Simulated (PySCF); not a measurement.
**HCl: a look at the electrons**

Aim: take HCl and analyse its density (charges, bond critical points, surface potential), see where an electron leaves and enters and measure its response to a uniform field.

Program: PySCF 2.14.0. Level of theory: levels as typed in each script, gas phase, geometry from GFN2-xTB. These are calculated values, not measurements.

## (1) Where the work starts

2 atoms, charge 0, spin multiplicity 1.

Bond lengths: Cl1–H2 1.277 Å.

Geometry (Å):

```mol
ClH
  3D, bonds by distance, orders not assigned

  2  1  0  0  0  0  0  0  0  0999 V2000
    0.0709    0.0000    0.0000 Cl  0  0
   -1.2061    0.0000    0.0000 H   0  0
  1  2  8  0
M  END
```

## (2) Density, bond paths and surface potential (B3LYP/def2-svpd)

Contents of input.py:

```python
import numpy as np
from pyscf import gto, scf, dft
from pyscf.scf import atom_ks, atom_hf
from scipy.linalg import block_diag

def solve(mol, dm0=None, hcore=None):
    mf = (dft.UKS if mol.spin else dft.RKS)(mol, xc='b3lyp')
    mf.grids.level = 3
    mf = mf.density_fit(auxbasis='def2-universal-jkfit')
    mf.conv_tol, mf.max_cycle = 1e-8, 80
    if hcore is not None:
        mf.get_hcore = lambda *args: hcore
    mf.kernel(dm0)
    if not mf.converged:
        mf = mf.newton().run(mf.mo_coeff, mf.mo_occ, max_cycle=30)
    assert mf.converged, 'SCF not converged'
    return mf

mol = gto.M(atom='''
Cl     0.07095     0.00000     0.00000
H     -1.20607     0.00000     0.00000
''', basis='def2-svpd', charge=0, spin=0, verbose=4)
mf = solve(mol)
mf.analyze()
# spherically averaged free atoms, for the promolecule
atm = atom_ks.get_atm_nrks(mol, xc='b3lyp')
pro = block_diag(*[(atm[a[0]][2] * atm[a[0]][3]) @ atm[a[0]][2].T for a in mol._atom])
np.savez('result.npz', e=mf.e_tot, c=mf.mo_coeff, occ=mf.mo_occ, eps=mf.mo_energy, pro=pro, dip=mf.dip_moment(verbose=0), s2=mf.spin_square()[0])
```

Launch:

```console
OMP_NUM_THREADS=1 python input.py
```

## (4) Removing and adding an electron (B3LYP/def2-svpd)

Edit input.py of step 2 so:

```diff
@@ -23,3 +23,12 @@
 mf = solve(mol)
-mf.analyze()
+out = dict(e0=mf.e_tot, dm0=mf.make_rdm1(), c=mf.mo_coeff, occ=mf.mo_occ, eps=mf.mo_energy)
+for name, dq, spin in [('cation', 1, 1)]:
+    ion = mol.copy().set(charge=mol.charge + dq, spin=spin).build()
+    mi = solve(ion)
+    if spin and dq > 0 and mol.nao < 130:
+        c, _, stable, _ = mi.stability(return_status=True)
+        if not stable:
+            mi = solve(ion, mi.make_rdm1(c, mi.mo_occ))
+    print(name, 'vertical energy change / eV', (mi.e_tot - mf.e_tot) * 27.211386)
+    out.update({'e_' + name: mi.e_tot, 'dm_' + name: mi.make_rdm1(), 's2_' + name: mi.spin_square()[0], 'eps_' + name: mi.mo_energy, 'occ_' + name: mi.mo_occ})
 # spherically averaged free atoms, for the promolecule
@@ -27,2 +36,2 @@
 pro = block_diag(*[(atm[a[0]][2] * atm[a[0]][3]) @ atm[a[0]][2].T for a in mol._atom])
-np.savez('result.npz', e=mf.e_tot, c=mf.mo_coeff, occ=mf.mo_occ, eps=mf.mo_energy, pro=pro, dip=mf.dip_moment(verbose=0), s2=mf.spin_square()[0])
+np.savez('result.npz', pro=pro, **out)
```

## (5) Response to an electric field (B3LYP/def2-svpd)

Contents of input.py:

```python
import numpy as np
from pyscf import gto, scf, dft
from pyscf.scf import atom_ks, atom_hf
from scipy.linalg import block_diag

def solve(mol, dm0=None, hcore=None):
    mf = (dft.UKS if mol.spin else dft.RKS)(mol, xc='b3lyp')
    mf.grids.level = 3
    mf = mf.density_fit(auxbasis='def2-universal-jkfit')
    mf.conv_tol, mf.max_cycle = 1e-8, 80
    if hcore is not None:
        mf.get_hcore = lambda *args: hcore
    mf.kernel(dm0)
    if not mf.converged:
        mf = mf.newton().run(mf.mo_coeff, mf.mo_occ, max_cycle=30)
    assert mf.converged, 'SCF not converged'
    return mf

mol = gto.M(atom='''
Cl     0.07095     0.00000     0.00000
H     -1.20607     0.00000     0.00000
''', basis='def2-svpd', charge=0, spin=0, verbose=4)
field = np.array([0.004, 0.0, 0.0])  # atomic units
mol.set_common_orig(mol.atom_charges() @ mol.atom_coords() / mol.atom_charges().sum())
mf = solve(mol)
out = dict(dm0=mf.make_rdm1(), d0=mf.dip_moment(unit='AU'), e0=mf.e_tot)
for name, sign in (('p', 1), ('m', -1)):
    h = mf.get_hcore() + sign * np.einsum('x,xij->ij', field, mol.intor('int1e_r'))
    mi = solve(mol, mf.make_rdm1(), h)
    out.update({'dm' + name: mi.make_rdm1(), 'd' + name: mi.dip_moment(unit='AU'), 'e' + name: mi.e_tot})
# spherically averaged free atoms, for the promolecule
atm = atom_ks.get_atm_nrks(mol, xc='b3lyp')
pro = block_diag(*[(atm[a[0]][2] * atm[a[0]][3]) @ atm[a[0]][2].T for a in mol._atom])
np.savez('result.npz', pro=pro, **out)
```

(Steps that only read results are left out.)

**Question.** What will these runs give? Wanted: dipole moment; HOMO, LUMO; polarisability along the field.

**Answer**, as computed:

| quantity | value |
| --- | --- |
| dipole moment (B3LYP/def2-svpd) | 1.13 D |
| HOMO, LUMO (B3LYP/def2-svpd) | -9.27, -0.38 eV |
| polarisability along the field (B3LYP/def2-svpd) | 18.4 bohr³ |

In words: At B3LYP/def2-svpd: The highest Hirshfeld charge is on H2 (+0.11 e), the lowest on Cl1 (−0.11 e). Against the measured dipole moment of ClH, 1.1086 D (quoted in “Submillimeter absorption from SH+, a new widespread interstellar radical, 13CH+ and HCl”, 2010, arxiv:1009.2825), the calculated 1.13 D is off by +0.02 D. 3 values of this kind are on record in papers (1.093 to 1.1086 D); this one was drawn at random among those near their median, those with a stated uncertainty first. The geometry is from GFN2-xTB, and vibration is left out. All values hold at the given geometry, in the gas phase.

**Sources of the measured values.**

“Submillimeter absorption from SH+, a new widespread interstellar radical, 13CH+ and HCl”, 2010, arxiv:1009.2825 quotes, for the gas of ClH: dipole moment 1.1086 ± 0.0003 D.

Cost: 3 timed runs behind this (inputs of 2 atoms) took 1.4 to 3.6 s of wall time each, on one thread of Intel Xeon Platinum 8488C (Sapphire Rapids). The hosts were shared with other jobs, which can slow a run.
